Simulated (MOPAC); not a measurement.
# CHClF2 (difluorochloromethane): PM7

We compute a structure relaxation of CHClF2 (difluorochloromethane). 

The results are computed with MOPAC 23.2.5.

4 further runs of the same task are left out: 1 that didn't finish, 3 set aside as unsound or not needed.

**1. The structure to begin with**

The species is CHClF2 (5 atoms), meant as a singlet with charge 0. SMILES: `FC(F)Cl`. All atoms were displaced at random from a relaxed shape. The run starts from this shape.

Bond lengths: F1–C2 1.336 Å, C2–F3 1.334 Å, C2–Cl4 1.749 Å, C2–H5 1.083 Å. Angles: F1–C2–F3 107.6°, F1–C2–Cl4 109.9°, F3–C2–Cl4 109.3°, F1–C2–H5 109.9°, F3–C2–H5 111.4°, Cl4–C2–H5 108.8°.

**2. A structure relaxation at PM7**

The input, run.mop:

```
PM7 GNORM=0.02 GRADIENTS DISP BONDS CYCLES=300 AUX(PRECISION=6) T=10M THREADS=1
CHClF2 charge 0

F      0.044896    -0.581995     1.215806
C      0.107677     0.018936     0.024133
F      0.835578    -0.757072    -0.780197
Cl    -1.501002     0.190749    -0.639791
H      0.548438     1.002146     0.129693
```

Started as:

```console
$ mopac run.mop
```

What values should one expect? Wanted: total energy at the end; dipole moment; HOMO energy; LUMO energy; HOMO–LUMO gap; dispersion energy; heat of formation.

Answer, from the run:

Level: PM7.

| quantity | value |
| --- | --- |
| total energy at the end | -49.05231 Eh |
| dipole moment | 2.03 D |
| HOMO energy | -11.84 eV |
| LUMO energy | -0.26 eV |
| HOMO–LUMO gap | 11.59 eV |
| dispersion energy | -0.21 kJ/mol |
| heat of formation | -111.2 kcal/mol |

In words: At the final geometry: Bond lengths: F1–C2 1.333 Å, C2–F3 1.333 Å, C2–Cl4 1.777 Å, C2–H5 1.126 Å. Angles: F1–C2–F3 104.0°, F1–C2–Cl4 107.2°, F3–C2–Cl4 107.2°, F1–C2–H5 113.7°, F3–C2–H5 113.8°, Cl4–C2–H5 110.4°. The optimisation took 24 steps and changed the energy by -0.080 eV. The measured heat of formation at 298 K is -115.4 kcal/mol (Active Thermochemical Tables); the method is off by +4.1 kcal/mol.

**Sources of the measured values.**

Active Thermochemical Tables quotes, for the gas at 298.15 K: heat of formation -115.4 kcal/mol.

Cost: the MOPAC run behind this (5 atoms in its input) needed 0.1 s of wall time on one thread of Arm Neoverse N1. The host was shared, so the time is rough.
